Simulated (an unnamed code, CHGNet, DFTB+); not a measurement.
bcc Cs, lattice constant a

Reference value: 6.039 Å (measured, low-temperature or extrapolated to 0 K; zero-point anharmonic expansion removed; as tabulated in Csonka et al. (2009), arXiv:0903.4037).

```
level (code)            value (Å)  error (%)
----------------------  ---------  ---------
GFN1-xTB (DFTB+)            6.158      +1.97
CHGNet-r²SCAN (CHGNet)      6.461      +6.99
LDA (unnamed code)                5.766      -4.52
PBE (unnamed code)                6.162      +2.04
RPBE (unnamed code)               6.410      +6.14
PBE-D3(BJ) (unnamed code)         6.040      +0.02
PBE-D4 (unnamed code)             6.068      +0.48
rVV10 (unnamed code)              5.852      -3.10
r²SCAN+rVV10 (unnamed code)       6.169      +2.15
HSE06 (unnamed code)              6.247      +3.44
PBE0 (unnamed code)               6.270      +3.83
```

The best agreement in this table is that of PBE-D3(BJ) (+0.02 %). CHGNet-r²SCAN (+6.99 %) lies farthest from it. Within 0.5 %: PBE-D3(BJ), PBE-D4. All levels were run in the bcc structure: LDA makes the cell too small, and RPBE makes it too large.

GFN1-xTB: the method was fitted mainly to molecules. Cutoffs and k meshes differ between the levels. The unnamed code's density-functional and Hartree–Fock values are scalar-relativistic unless marked +SOC, with PAW data made under PBE.

Machine-learned potentials (CHGNet-r²SCAN) are trained on DFT data, which may include these solids.

Differences are worked out from the printed values.

The unnamed code is a program for electronic structure.
